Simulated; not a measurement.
### Question
Mo (bcc (W type), Im-3m) is relaxed with the unnamed program at the r²SCAN level (PAW). What lattice parameters of the conventional cell result?

### Answer
a = 3.150 Å.

Measured, for comparison: a (Å) 3.141 [static lattice; 0 K; as given in Daniel Mejia-Rodriguez, S. B. Trickey, Physical review. B. (2018), arXiv:1807.09216] against 3.150. The calculation is for a static lattice.

Symmetry was held in the r²SCAN relaxation. No spin polarisation was allowed.

Potentials: the later of the program's two PAW sets.
